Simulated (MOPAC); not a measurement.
# C2H3Cl3 (1,1,1-trichloroethane) at PM6

Aim: a geometry optimisation of C2H3Cl3 (1,1,1-trichloroethane). 

Program for the calculation: MOPAC 23.2.5.

10 further runs of the same task are left out: 1 that didn't finish, 9 set aside as unsound or not needed.

**Experimental background.**

From NIST CCCBDB, for the gas: dipole moment 1.78 D.

CRC Handbook of Chemistry and Physics quotes, for the gas at 298.15 K: heat of formation -34.5 kcal/mol.

The results are compared with them further down.

### 1 The system as given

C2H3Cl3 has 8 atoms, charge 0, and is taken as a singlet. SMILES: `CC(Cl)(Cl)Cl`. All atoms were displaced at random from a relaxed shape. The run starts from this shape.

Bond lengths: C1–C2 1.517 Å, C2–Cl3 1.776 Å, C2–Cl4 1.794 Å, C2–Cl5 1.774 Å, C1–H6 1.079 Å, C1–H7 1.116 Å, C1–H8 1.080 Å. Some angles: C1–C2–Cl3 109.2°, C1–C2–Cl4 110.5°, C1–C2–Cl5 111.2°, Cl3–C2–Cl4 108.2°, Cl3–C2–Cl5 109.0°, Cl4–C2–Cl5 108.7°, C2–C1–H6 110.4°, C2–C1–H7 109.3°, C2–C1–H8 110.8°, H6–C1–H7 108.1°.

### 2 A structure relaxation at PM6

mol.mop

```
PM6 CYCLES=300 DISP GRADIENTS GNORM=0.01 BONDS CHARGE=0 SINGLET AUX(PRECISION=6) THREADS=1
C2H3Cl3, PM6

C     -0.206686    -0.395193     0.716880
C      0.172507     0.315032    -0.568791
Cl    -0.226011     2.039373    -0.421205
Cl    -0.749574    -0.355656    -1.953639
Cl     1.906232     0.149555    -0.905549
H     -1.265649    -0.299995     0.900798
H      0.032819    -1.481453     0.622875
H      0.350783     0.000675     1.552461
```

Started as:

```console
mopac mol.mop
```

mol.out:

```text
MOPAC v23.2.5
PM6 CALCULATION RESULTS
[...]
 *  GNORM      - EXIT WHEN GRADIENT NORM DROPS BELOW 0.010
[...]
           Empirical Formula: C2 H3 Cl3  =     8 atoms
      MOLECULAR POINT GROUP   :   C3v
[...]
 CYCLE:     1 TIME:   0.008 TIME LEFT:  2.00D  GRAD.:    46.309 HEAT: -35.67913
[...]
 CYCLE:    27 TIME:   0.000 TIME LEFT:  2.00D  GRAD.:     0.016 HEAT: -36.84611
[...]
     SCF FIELD WAS ACHIEVED
[...]
                              SUM =        -36.84611 KCAL/MOL = FINAL HEAT OF FORMATION
          TOTAL ENERGY            =      -1049.84039 EV
          ELECTRONIC ENERGY       =      -3342.31879 EV
          CORE-CORE REPULSION     =       2292.47840 EV
          COSMO AREA              =        130.18 SQUARE ANGSTROMS
          COSMO VOLUME            =        124.82 CUBIC ANGSTROMS
          GRADIENT NORM           =          0.01610          =       0.00569 PER ATOM
          IONIZATION POTENTIAL    =         11.188354 EV
          HOMO LUMO ENERGIES (EV) =        -11.188 -0.533
          NO. OF FILLED LEVELS    =         16
          MOLECULAR WEIGHT        =        133.4047         POINT GROUP:  C3v
[...]
                             CARTESIAN COORDINATES
   1    C       -0.202726673    -0.412276856     0.709041131
   2    C        0.158363714     0.308553890    -0.556001480
   3   Cl       -0.214057028     2.032716160    -0.443608673
   4   Cl       -0.728739313    -0.337545498    -1.941434270
   5   Cl        1.883029233     0.159519872    -0.912697500
   6    H       -1.278100946    -0.322914655     0.937962637
   7    H        0.026572137    -1.489421106     0.645851131
   8    H        0.347785052    -0.014129801     1.578115470
           Empirical Formula: C2 H3 Cl3  =     8 atoms
      MOLECULAR POINT GROUP   :   C3v
[...]
              NET ATOMIC CHARGES AND DIPOLE CONTRIBUTIONS
  ATOM NO.   TYPE          CHARGE      No. of ELECS.   s-Pop       p-Pop       d-Pop
    1          C          -0.531735        4.5317     1.09423     3.43751
    2          C           0.262924        3.7371     1.14486     2.59222
    3         Cl          -0.107710        7.1077     1.99201     5.10816     0.00754
    4         Cl          -0.107638        7.1076     1.99201     5.10809     0.00754
    5         Cl          -0.107653        7.1077     1.99201     5.10811     0.00754
    6          H           0.197266        0.8027     0.80273
    7          H           0.197265        0.8027     0.80274
    8          H           0.197280        0.8027     0.80272
 DIPOLE           X         Y         Z       TOTAL
 POINT-CHG.    -0.625    -1.248     2.188     2.595
 HYBRID         0.063     0.127    -0.222     0.263
 SUM           -0.561    -1.121     1.966     2.332
[...]
 * JOB ENDED NORMALLY *
[...]
```

It took 0.16 s on 1 thread of Arm Neoverse V1, shared host.

The path in brief:

| step | energy from the first frame kept (eV) | largest force (eV/Å) |
| --- | --- | --- |
| 0 | 0.0000 | 1.4162 |
| 2 | -0.0412 | 0.4318 |
| 4 | -0.0486 | 0.1575 |
| 6 | -0.0503 | 0.0579 |
| 8 | -0.0505 | 0.0139 |
| 10 | -0.0506 | 0.0069 |
| 12 | -0.0506 | 0.0029 |
| 14 | -0.0506 | 0.0013 |
| 16 | -0.0506 | 0.0005 |
| 18 | -0.0506 | 0.0003 |
| 20 | -0.0506 | 0.0003 |
| 22 | -0.0506 | 0.0003 |
| 24 | -0.0506 | 0.0003 |
| 26 | -0.0506 | 0.0004 |

After the run. Bond lengths: C1–C2 1.500 Å, C2–Cl3 1.768 Å, C2–Cl4 1.767 Å, C2–Cl5 1.767 Å, C1–H6 1.103 Å, C1–H7 1.103 Å, C1–H8 1.103 Å. Some angles: C1–C2–Cl3 111.4°, C1–C2–Cl4 111.4°, C1–C2–Cl5 111.4°, Cl3–C2–Cl4 107.5°, Cl3–C2–Cl5 107.5°, Cl4–C2–Cl5 107.5°, C2–C1–H6 111.8°, C2–C1–H7 111.8°, C2–C1–H8 111.8°, H6–C1–H7 107.1°.

### 3 What came out

At PM6:

| quantity | value |
| --- | --- |
| total energy at the end | -38.58092 Eh |
| dipole moment | 2.33 D |
| HOMO energy | -11.19 eV |
| LUMO energy | -0.53 eV |
| HOMO–LUMO gap | 10.66 eV |
| heat of formation | -36.8 kcal/mol |

In words: At the final geometry: Bond lengths: C1–C2 1.500 Å, C2–Cl3 1.768 Å, C2–Cl4 1.767 Å, C2–Cl5 1.767 Å, C1–H6 1.103 Å, C1–H7 1.103 Å, C1–H8 1.103 Å. Some angles: C1–C2–Cl3 111.4°, C1–C2–Cl4 111.4°, C1–C2–Cl5 111.4°, Cl3–C2–Cl4 107.5°, Cl3–C2–Cl5 107.5°, Cl4–C2–Cl5 107.5°, C2–C1–H6 111.8°, C2–C1–H7 111.8°, C2–C1–H8 111.8°, H6–C1–H7 107.1°. The optimisation took 26 steps and changed the energy by -0.051 eV. Experiment gives 1.78 D for the dipole moment (NIST CCCBDB), so the computed value is 0.55 D (31 %) too high. The measured heat of formation at 298 K is -34.5 kcal/mol (CRC Handbook of Chemistry and Physics); the method is off by -2.3 kcal/mol.
